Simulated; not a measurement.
# C6H12: one molecule under many settings, part 2 of 2

Gaussian basis; the settings change from run to run. Earlier steps stand in the parts before.

## Step 7: PBE0/STO-3G

Options: D3(BJ) dispersion, relativity set to scalar, high accuracy, the search for lower states set to full.

in.yaml reads:

```yaml
crystal:
  periodic: [false, false, false]
  atoms:
    - {symbol: C, position_ang: [-2.231066, -1.209970, -0.511041]}
    - {symbol: C, position_ang: [-0.867943, -1.347315, 0.160132]}
    - {symbol: C, position_ang: [-0.338130, -0.034787, 0.634221]}
    - {symbol: C, position_ang: [0.757320, 0.611330, 0.233156]}
    - {symbol: C, position_ang: [1.123667, 1.938809, 0.821341]}
    - {symbol: C, position_ang: [1.712637, 0.109662, -0.803434]}
    - {symbol: H, position_ang: [-2.954224, -0.741387, 0.161903]}
    - {symbol: H, position_ang: [-2.629563, -2.184376, -0.803823]}
    - {symbol: H, position_ang: [-2.162310, -0.586509, -1.405645]}
    - {symbol: H, position_ang: [-0.168365, -1.829783, -0.525739]}
    - {symbol: H, position_ang: [-0.964249, -2.022156, 1.019760]}
    - {symbol: H, position_ang: [-0.948940, 0.453527, 1.393604]}
    - {symbol: H, position_ang: [2.113102, 1.899808, 1.290508]}
    - {symbol: H, position_ang: [0.401729, 2.261299, 1.572948]}
    - {symbol: H, position_ang: [1.178924, 2.709633, 0.044699]}
    - {symbol: H, position_ang: [2.712813, -0.016270, -0.374471]}
    - {symbol: H, position_ang: [1.814024, 0.840160, -1.613279]}
    - {symbol: H, position_ang: [1.413171, -0.840377, -1.243041]}
basis:
  gaussian: {orbitals: STO-3G}
hamiltonian: {xc: {name: PBE0}, dispersion: d3bj, pseudopotentials: {relativity: scalar}}
accuracy: high
scf: {lower_state_search: full}
output: {forces: true}
```

Run with:

```
$ dft run in.yaml --threads 2 --pin off --events-out ev --progress --plain --max-ram 22528MiB --backend cpu
```

Log (excerpt; [...] marks lines left out):

```text
Functional definition: PBE0
  name "PBE0"
  cite "Adamo & Barone, J. Chem. Phys. 110, 6158 (1999) doi:10.1063/1.478522"
  cite "Perdew, Burke & Ernzerhof, Phys. Rev. Lett. 77, 3865 (1996) doi:10.1103/PhysRevLett.77.3865"
  parent pbe
[...]
945 factors; integrals over basis functions are off by at most 4.4e-9 eV
[...]
mean field -6335.55985122 eV, -232.8275301357 hartree, gradient 2.2e-8 eV, S^2 0.000000; 0 other end points of the search recorded, 0 dependent functions left out
[...]
reference -6335.55985363 eV, -232.8275302243 hartree; 24, 24 occupied and 18, 18 virtual orbitals, 945 factors
Total energy: -6335.88450099 eV, -232.8394607944 hartree
Relativity: scalar
Atom 0 at    -2.231066    -1.209970    -0.511041 Å, force    -0.636349     0.127525    -0.289719 eV/Å
Atom 1 at    -0.867943    -1.347315     0.160132 Å, force     0.251824    -0.829358     0.053276 eV/Å
[...]
Atom 8 at    -2.162310    -0.586509    -1.405645 Å, force     0.040608     0.099171    -0.179520 eV/Å
Atom 9 at    -0.168365    -1.829783    -0.525739 Å, force     0.170812    -0.060934    -0.227317 eV/Å
Atom 10 at    -0.964249    -2.022156     1.019760 Å, force    -0.079281    -0.149253     0.223479 eV/Å
Atom 11 at    -0.948940     0.453527     1.393604 Å, force    -0.201520     0.075881     0.203851 eV/Å
Atom 12 at     2.113102     1.899808     1.290508 Å, force     0.171795    -0.038186     0.106787 eV/Å
Atom 13 at     0.401729     2.261299     1.572948 Å, force    -0.163691     0.043283     0.147423 eV/Å
Atom 14 at     1.178924     2.709633     0.044699 Å, force    -0.028148     0.132532    -0.159018 eV/Å
Atom 15 at     2.712813    -0.016270    -0.374471 Å, force     0.175126    -0.045749     0.105077 eV/Å
Atom 16 at     1.814024     0.840160    -1.613279 Å, force    -0.016637     0.130592    -0.161160 eV/Å
Atom 17 at     1.413171    -0.840377    -1.243041 Å, force    -0.136258    -0.222687    -0.055553 eV/Å
Dipole moment:     0.029475     0.004245    -0.024635 e Å
```

It took 4.2 s on 2 threads of AMD EPYC 7R13, shared host.

Largest force 0.920 eV/Å, dipole 0.19 D.

## Step 8: CCSD/6-31++G**

This run has relativity set to scalar, 1 DIIS vectors, high accuracy.

in.yaml, as its differences from that of step 7:

```diff
@@ -22,6 +22,5 @@
 basis:
-  gaussian: {orbitals: STO-3G}
-hamiltonian: {xc: {name: PBE0}, dispersion: d3bj, pseudopotentials: {relativity: scalar}}
+  gaussian: {orbitals: "6-31++G**"}
+hamiltonian: {xc: {name: HF}, pseudopotentials: {relativity: scalar}}
+correlation: {method: ccsd, diis_vectors: 1}
 accuracy: high
-scf: {lower_state_search: full}
-output: {forces: true}
```

Run with:

```
$ dft run in.yaml --threads 2 --pin off --events-out ev --progress --plain --max-ram 22528MiB --backend cuda --devices 0, --max-vram 18GiB
```

Log (excerpt; [...] marks lines left out):

```text
Functional definition: HF
  name "HF"
  cite "Fock, Z. Phys. 61, 126 (1930) doi:10.1007/BF01340294"
  parent pbe
[...]
4233 factors; integrals over basis functions are off by at most 3.3e-9 eV
[...]
mean field -6375.26339709 eV, -234.2866085345 hartree, gradient 8.3e-8 eV, S^2 0.000000; 0 other end points of the search recorded, 0 dependent functions left out
6 core orbitals not correlated: weight in the atoms' cores, before any rotation towards them, 1.000 or more for the frozen orbitals, at most 0.000 for the correlated occupied ones
reference -6375.26339709 eV, -234.2866085345 hartree; 18, 18 occupied and 162, 162 virtual orbitals, 4233 factors
second order -23.59455141 eV of doubles, -0.00000000 eV of singles
cycle   1  -24.79073508 eV  change    -1.2e0 eV  update   9.9e-2
[...]
cycle  30  -25.54947595 eV  change   -1.7e-9 eV  update   1.4e-9
Total energy: -6400.81287305 eV, -235.2255344577 hartree
Relativity: scalar
```

Wall time 7.5 s (1 × H100 (card shared with other runs) with 2 threads of AMD EPYC 7R13, shared host); peak host memory 1.1 GiB.

T1 0.009.

## Step 9: r2SCAN50/def2-TZVP

This run has multiplicity 3, relativity set to none, high accuracy, the search for lower states set to light.

in.yaml, as its differences from that of step 8:

```diff
@@ -22,5 +22,7 @@
 basis:
-  gaussian: {orbitals: "6-31++G**"}
-hamiltonian: {xc: {name: HF}, pseudopotentials: {relativity: scalar}}
-correlation: {method: ccsd, diis_vectors: 1}
+  gaussian: {orbitals: def2-TZVP}
+magnetization: {spin_polarized: true, initial_magnetization: 2}
+hamiltonian: {xc: {name: r2SCAN50}, pseudopotentials: {relativity: none}}
 accuracy: high
+scf: {lower_state_search: light}
+output: {forces: true}
```

Run with:

```
$ dft run in.yaml --threads 2 --pin off --events-out ev --progress --plain --max-ram 22528MiB --backend cpu
```

Log (excerpt; [...] marks lines left out):

```text
Functional definition: r2SCAN50
  name "r2SCAN50"
  cite "Bursch, Neugebauer, Ehlert & Grimme, J. Chem. Phys. 156, 134105 (2022) doi:10.1063/5.0086040"
  cite "Furness, Kaplan, Ning, Perdew & Sun, J. Phys. Chem. Lett. 11, 8208 (2020) doi:10.1021/acs.jpclett.0c02405"
  cite "Furness, Kaplan, Ning, Perdew & Sun, J. Phys. Chem. Lett. 11, 9248 (2020) doi:10.1021/acs.jpclett.0c03077"
  parent r2scan
[...]
4974 factors; integrals over basis functions are off by at most 2.2e-8 eV
[...]
mean field -6411.13711564 eV, -235.6049433750 hartree, gradient 2.5e-8 eV, S^2 2.015732; 0 other end points of the search recorded, 0 dependent functions left out
[...]
reference -6411.13711759 eV, -235.6049434468 hartree; 25, 23 occupied and 233, 235 virtual orbitals, 4974 factors
Total energy: -6411.13711759 eV, -235.6049434468 hartree
[...]
Atom 8 at    -2.162310    -0.586509    -1.405645 Å, force    -0.020272    -0.181901     0.247824 eV/Å
Atom 9 at    -0.168365    -1.829783    -0.525739 Å, force    -0.222203     0.118577     0.183851 eV/Å
Atom 10 at    -0.964249    -2.022156     1.019760 Å, force    -0.038106     0.073200    -0.217313 eV/Å
Atom 11 at    -0.948940     0.453527     1.393604 Å, force     0.120322    -0.275308    -0.293463 eV/Å
Atom 12 at     2.113102     1.899808     1.290508 Å, force    -0.152013     0.081893    -0.048399 eV/Å
Atom 13 at     0.401729     2.261299     1.572948 Å, force     0.202422    -0.047527    -0.184415 eV/Å
Atom 14 at     1.178924     2.709633     0.044699 Å, force     0.006696    -0.062542     0.167823 eV/Å
Atom 15 at     2.712813    -0.016270    -0.374471 Å, force    -0.087387    -0.021155    -0.139831 eV/Å
Atom 16 at     1.814024     0.840160    -1.613279 Å, force     0.060723    -0.156032     0.068246 eV/Å
Atom 17 at     1.413171    -0.840377    -1.243041 Å, force     0.114117     0.258661     0.093024 eV/Å
Dipole moment:     0.013022    -0.010401    -0.010465 e Å
```

Run time: 76 s. Hardware: 2 threads of AMD EPYC 7R13, shared host; peak memory 2.7 GiB.

Largest force 10.290 eV/Å, dipole 0.09 D, ⟨S²⟩ 2.016.

## Step 10: LC-wPBE/def2-SVP

Options: multiplicity 3, restricted open-shell orbitals, coordinates scaled by 0.96, high accuracy.

in.yaml reads:

```yaml
crystal:
  periodic: [false, false, false]
  atoms:
    - {symbol: C, position_ang: [-2.141823, -1.161571, -0.490599]}
    - {symbol: C, position_ang: [-0.833225, -1.293422, 0.153726]}
    - {symbol: C, position_ang: [-0.324605, -0.033396, 0.608852]}
    - {symbol: C, position_ang: [0.727027, 0.586877, 0.223830]}
    - {symbol: C, position_ang: [1.078720, 1.861256, 0.788487]}
    - {symbol: C, position_ang: [1.644132, 0.105276, -0.771296]}
    - {symbol: H, position_ang: [-2.836055, -0.711731, 0.155427]}
    - {symbol: H, position_ang: [-2.524381, -2.097001, -0.771670]}
    - {symbol: H, position_ang: [-2.075817, -0.563049, -1.349420]}
    - {symbol: H, position_ang: [-0.161630, -1.756591, -0.504709]}
    - {symbol: H, position_ang: [-0.925679, -1.941269, 0.978969]}
    - {symbol: H, position_ang: [-0.910982, 0.435386, 1.337860]}
    - {symbol: H, position_ang: [2.028578, 1.823816, 1.238888]}
    - {symbol: H, position_ang: [0.385660, 2.170847, 1.510030]}
    - {symbol: H, position_ang: [1.131767, 2.601247, 0.042911]}
    - {symbol: H, position_ang: [2.604300, -0.015620, -0.359492]}
    - {symbol: H, position_ang: [1.741463, 0.806554, -1.548748]}
    - {symbol: H, position_ang: [1.356645, -0.806762, -1.193320]}
basis:
  gaussian: {orbitals: def2-SVP}
magnetization: {spin_polarized: false, initial_magnetization: 2}
hamiltonian: {xc: {name: LC-wPBE}}
accuracy: high
```

Launched as before.

Log (excerpt; [...] marks lines left out):

```text
Functional definition: LC-wPBE
  name "LC-wPBE"
  cite "Vydrov & Scuseria, J. Chem. Phys. 125, 234109 (2006) doi:10.1063/1.2409292"
  cite "Heyd & Scuseria, J. Chem. Phys. 120, 7274 (2004) doi:10.1063/1.1668634"
  cite "Ernzerhof & Perdew, J. Chem. Phys. 109, 3313 (1998) doi:10.1063/1.476928"
  cite "Perdew, Burke & Ernzerhof, Phys. Rev. Lett. 77, 3865 (1996) doi:10.1103/PhysRevLett.77.3865"
  parent pbe
[...]
3670 factors; integrals over basis functions are off by at most 2.5e-8 eV
783 factors; integrals over basis functions are off by at most 2.5e-9 eV
[...]
mean field -6403.40920497 eV, -235.3209478959 hartree, gradient 9.5e-8 eV, S^2 2.000000; 0 other end points of the search recorded, 0 dependent functions left out
reference -6403.40920497 eV, -235.3209478959 hartree; 25, 23 occupied and 119, 121 virtual orbitals, 3670 factors
Total energy: -6403.40920497 eV, -235.3209478959 hartree
```

Wall time 15 s (2 threads of AMD EPYC 7R13, shared host); peak memory 0.92 GiB.

## Step 11: The runs in one table

```tsv
level	charge	multiplicity	geometry	functions	energy (eV)	time
wB97X/6-31G*	0	1	shaken, point charge	114	-6410.504	6.5 s
wB97X-V/aug-pcseg-2	0	1	relaxed	552	-6418.328	28 s
rPW86-PBE/def2-mTZVPP	0	1	shaken	174	-6434.352	5 s
B2GP-PLYP/x2c-TZVPPall	0	1	scaled	354	-6409.938	12 s
wPBEh/def2-TZVPP	0	1	shaken	354	-6397.013	14 s
PBE0/STO-3G	0	1	relaxed	42	-6335.885	4.2 s
CCSD/6-31++G**	0	1	relaxed	186	-6400.813	7.5 s
r2SCAN50/def2-TZVP	0	3	relaxed	258	-6411.137	76 s
LC-wPBE/def2-SVP	0	3	scaled	144	-6403.409	15 s
```

## Step 12: What came out

What follows sums up all 2 parts.

| quantity | value |
| --- | --- |
| runs | 9 |
| quickest | PBE0/STO-3G, 4.2 s |
| slowest | r2SCAN50/def2-TZVP, 76 s |
| spread of total energies, same state and geometry | 82.4 eV |
| dipole, same state and geometry | 0.19 to 0.27 D |

**Reading.** Run time spans a factor of 18, from PBE0/STO-3G to r2SCAN50/def2-TZVP. The jobs differ in tasks and options as well as level. The totals spread over 82 eV; they can't be compared across methods or bases. At the PBE0-D4/def2-TZVP geometry and in the same state, runs without warnings or point charges leave forces up to 0.92 eV/Å (PBE0/STO-3G), against 27.7 eV/Å where the atoms were moved.
